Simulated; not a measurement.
# CHAlP+ (triplet): one geometry, many settings

What do other methods and options give for CHAlP+ (triplet) at this geometry, and how long do they take?

Computed with an electronic-structure code, Gaussian basis. Level: the settings change from run to run.

27 further runs of the same task are left out: 9 that didn't finish, 18 set aside as unsound or not needed.

**1. What is computed**

The geometry is a PBE0/def2-TZVP stationary point (not a proven minimum) of the parent state, kept for this charge and spin.

4 atoms, charge 1, spin multiplicity 3.

Atoms are counted from 1 here; the program's logs count them from 0.

Bond lengths: Al1–C2 1.894 Å, Al1–H4 1.592 Å, C2–P3 1.689 Å. Angles: C2–Al1–H4 121.6°, Al1–C2–P3 170.4°.

**2. CASSCF(2,8)/STO-3G**

File in.yaml:

```yaml
crystal:
  periodic: [false, false, false]
  atoms:
    - {symbol: Al, position_ang: [-0.000002, 0.400252, 1.116230]}
    - {symbol: C, position_ang: [0.000017, 0.181182, -0.765378]}
    - {symbol: P, position_ang: [-0.000003, 0.268919, -2.452491]}
    - {symbol: H, position_ang: [-0.000011, -0.850353, 2.101639]}
basis:
  gaussian: {orbitals: STO-3G}
total_charge: 1
magnetization: {spin_polarized: false, initial_magnetization: 2}
correlation: {active_space: {window: {electrons: 2, orbitals: 8}, states: [{multiplicity: 3, weights: [1, 0.5]}], root: 1}}
output: {forces: true}
```

Command:

```
> dft run in.yaml --threads 1 --pin off --events-out ev --progress --plain --max-ram 2393MiB
```

What it wrote:

```text
Functional definition: HF
  name "HF"
  cite "Fock, Z. Phys. 61, 126 (1930) doi:10.1007/BF01340294"
  parent pbe
  exchange = exact_x
  correlation = 0
412 factors; integrals over basis functions are off by at most 3.0e-8 eV
mean field evaluation 1: about -16694.5626 eV, gradient 1.7e1 eV
mean field evaluation 2: about -16694.5775 eV, gradient 1.7e1 eV
mean field evaluation 4: about -16696.2464 eV, gradient 2.6e0 eV
mean field evaluation 8: about -16696.3401 eV, gradient 4.1e-1 eV
mean field evaluation 16: about -16696.1829 eV, gradient 1.5e0 eV
mean field evaluation 32: about -16694.8142 eV, gradient 3.0e0 eV
mean field evaluation 64: about -16696.1989 eV, gradient 1.7e-2 eV
mean field evaluation 96: about -16696.3555 eV, gradient 1.1e-5 eV
mean field -16696.35545662 eV, -613.5797458344 hartree, gradient 1.5e-6 eV, S^2 2.000000; 10 other end points of the search recorded, 0 dependent functions left out
reference -16696.35545662 eV, -613.5797458344 hartree; 18, 16 occupied and 6, 8 virtual orbitals, 412 factors
state -16696.18233010 eV, -613.5733835524 hartree
state -16694.97087103 eV, -613.5288632526 hartree
the calculation of the forces begins
Total energy: -16694.97087103 eV, -613.5288632526 hartree
Atom 0 at    -0.000002     0.400252     1.116230 Å, force    -0.075129    -4.028323    -0.726512 eV/Å
Atom 1 at     0.000017     0.181182    -0.765378 Å, force     0.231794     1.949836    -0.356026 eV/Å
Atom 2 at    -0.000003     0.268919    -2.452491 Å, force    -0.129667    -0.488474     1.679432 eV/Å
Atom 3 at    -0.000011    -0.850353     2.101639 Å, force    -0.026998     2.566961    -0.596894 eV/Å
Dipole moment:     0.095962     0.661162     0.988108 e Å
```

Run time: 1.3 s. Hardware: 1 thread of Arm Neoverse V2, shared host.

From the report: 64 determinants; active occupations (of the averaged states) 1.00, 0.67, 0.33, 0.00, 0.00, 0.00, 0.00, 0.00.

**3. HF/cc-pVDZ**

File in.yaml:

```yaml
crystal:
  periodic: [false, false, false]
  atoms:
    - {symbol: Al, position_ang: [-0.000002, 0.400252, 1.116230]}
    - {symbol: C, position_ang: [0.000017, 0.181182, -0.765378]}
    - {symbol: P, position_ang: [-0.000003, 0.268919, -2.452491]}
    - {symbol: H, position_ang: [-0.000011, -0.850353, 2.101639]}
basis:
  gaussian: {orbitals: cc-pVDZ}
total_charge: 1
magnetization: {spin_polarized: true, initial_magnetization: 2}
hamiltonian: {xc: hf}
output: {forces: true, orbitals: {seedname: orbitals}}
```

Same command.

What it wrote, shortened:

```text
Functional definition: HF
  name "HF"
  cite "Fock, Z. Phys. 61, 126 (1930) doi:10.1007/BF01340294"
  parent pbe
[...]
551 factors; integrals over basis functions are off by at most 1.1e-3 eV
[...]
mean field -16890.49590490 eV, -620.7142757159 hartree, gradient 8.3e-6 eV, S^2 2.413159; 7 other end points of the search recorded, 0 dependent functions left out
[...]
reference -16890.49590490 eV, -620.7142757159 hartree; 18, 16 occupied and 37, 39 virtual orbitals, 551 factors
Total energy: -16890.49590490 eV, -620.7142757159 hartree
Atom 0 at    -0.000002     0.400252     1.116230 Å, force    -0.000016    -0.271706     1.644282 eV/Å
Atom 1 at     0.000017     0.181182    -0.765378 Å, force    -0.000010    -0.218608    -2.151254 eV/Å
Atom 2 at    -0.000003     0.268919    -2.452491 Å, force     0.000018     0.051398     0.735447 eV/Å
Atom 3 at    -0.000011    -0.850353     2.101639 Å, force     0.000008     0.438915    -0.228475 eV/Å
Dipole moment:    -0.000001     0.154786     0.288022 e Å
```

Run time: 4.7 s. Hardware: 1 thread of Arm Neoverse V2, shared host.

From the report: ⟨S²⟩ of the determinant 2.413 (pure triplet: 2.00).

**4. BCCD/STO-3G**

File in.yaml:

```yaml
crystal:
  periodic: [false, false, false]
  atoms:
    - {symbol: Al, position_ang: [-0.000002, 0.400252, 1.116230]}
    - {symbol: C, position_ang: [0.000017, 0.181182, -0.765378]}
    - {symbol: P, position_ang: [-0.000003, 0.268919, -2.452491]}
    - {symbol: H, position_ang: [-0.000011, -0.850353, 2.101639]}
basis:
  gaussian: {orbitals: STO-3G}
total_charge: 1
magnetization: {spin_polarized: false, initial_magnetization: 2}
hamiltonian: {xc: {name: PBE}}
correlation: {method: bccd, electrons: valence}
accuracy: high
scf: {omitted_lower_state_checks: [cluster_reference]}
```

Launched as before.

What it wrote, shortened:

```text
Functional definition: PBE
  name "PBE"
  cite "Perdew, Burke & Ernzerhof, Phys. Rev. Lett. 77, 3865 (1996) doi:10.1103/PhysRevLett.77.3865"
  parent pbe
[...]
422 factors; integrals over basis functions are off by at most 6.0e-9 eV
[...]
mean field -16721.43367654 eV, -614.5013534180 hartree, gradient 1.5e-8 eV, S^2 2.000000; 6 other end points of the search recorded, 0 dependent functions left out
11 core orbitals not correlated: weight in the atoms' cores, before any rotation towards them, 0.999 or more for the frozen orbitals, at most 0.000 for the correlated occupied ones
reference -16695.80401985 eV, -613.5594809070 hartree; 7, 5 occupied and 6, 8 virtual orbitals, 422 factors
second order -4.23987484 eV of doubles, -0.25277299 eV of singles
cycle   1  -4.60849675 eV  change   -4.2e-1 eV  update   1.1e-1
[...]
cycle  48  -5.04589929 eV  change   8.5e-10 eV  update   1.1e-9
WARN: the results are in doubt because among natural orbitals full CI differs from the method by -0.143 eV
Total energy: -16700.84991914 eV, -613.7449142858 hartree
In doubt: among natural orbitals full CI differs from the method by -0.143 eV
Checks for a lower state left out: cluster_reference
```

Run time: 6 s. Hardware: 1 thread of Arm Neoverse V2, shared host.

From the report: correlation -5.0459 eV; largest double amplitude 0.21. The program marks this result as in doubt; its last lines say why.

**5. CCSD(T) on UHF/cc-pVDZ**

File in.yaml:

```yaml
crystal:
  periodic: [false, false, false]
  atoms:
    - {symbol: Al, position_ang: [-0.000002, 0.400252, 1.116230]}
    - {symbol: C, position_ang: [0.000017, 0.181182, -0.765378]}
    - {symbol: P, position_ang: [-0.000003, 0.268919, -2.452491]}
    - {symbol: H, position_ang: [-0.000011, -0.850353, 2.101639]}
basis:
  gaussian: {orbitals: cc-pVDZ}
total_charge: 1
magnetization: {spin_polarized: true, initial_magnetization: 2}
correlation: {method: ccsd_t, electrons: outside_noble_gas}
accuracy: high
scf: {lower_state_search: off}
```

The command is unchanged.

What it wrote, shortened:

```text
Functional definition: HF
  name "HF"
  cite "Fock, Z. Phys. 61, 126 (1930) doi:10.1007/BF01340294"
  parent pbe
[...]
1138 factors; integrals over basis functions are off by at most 3.1e-9 eV
[...]
mean field -16890.49598224 eV, -620.7142785578 hartree, gradient 2.6e-8 eV, S^2 2.413162; 0 other end points of the search recorded, 0 dependent functions left out
11 core orbitals not correlated: weight in the atoms' cores, before any rotation towards them, 1.000 or more for the frozen orbitals, at most 0.000 for the correlated occupied ones
reference -16890.49598224 eV, -620.7142785578 hartree; 7, 5 occupied and 37, 39 virtual orbitals, 1138 factors
second order -5.88950302 eV of doubles, -0.00000000 eV of singles
cycle   1  -6.61137691 eV  change   -7.2e-1 eV  update   1.1e-1
[...]
cycle  43  -7.42833096 eV  change  -5.5e-10 eV  update  9.4e-10
perturbative correction -0.37225021 eV, -0.0136799430 hartree
Total energy: -16898.29656341 eV, -621.0009446285 hartree
Checks for a lower state left out: stability, starts, cluster_reference, orbital_swaps, neighbouring_geometries, increment
```

It took 6.5 s on 1 thread of Arm Neoverse V2, shared host.

From the report: ⟨S²⟩ of the determinant 2.413 (pure triplet: 2.00); correlation -7.8006 eV; T1 0.074; largest double amplitude 0.11.

**6. All runs side by side**

 † marks a result that the program doubts.

```csv
level,correlated,functions,energy (eV),time
"CASSCF(2,8)/STO-3G (excited root 1 of an average)",,24,-16694.9709,1.3 s
HF/cc-pVDZ,,55,-16890.4959,4.7 s
BCCD/STO-3G (on PBE orbitals) †,valence,24,-16700.8499,6 s
CCSD(T) on UHF/cc-pVDZ,outside noble gas,55,-16898.2966,6.5 s
```

**7. What came out**

```
quantity                                                     value
    runs                                                         4
quickest  CASSCF(2,8)/STO-3G (excited root 1 of an average), 1.3 s
 slowest                             CCSD(T) on UHF/cc-pVDZ, 6.5 s
```

In words: Total energies in different bases, with other cores or another treatment of relativity can't be set against each other. CCSD(T) on UHF/cc-pVDZ took 5 times as long as CASSCF(2,8)/STO-3G (excited root 1 of an average); the jobs differ in more than the method.
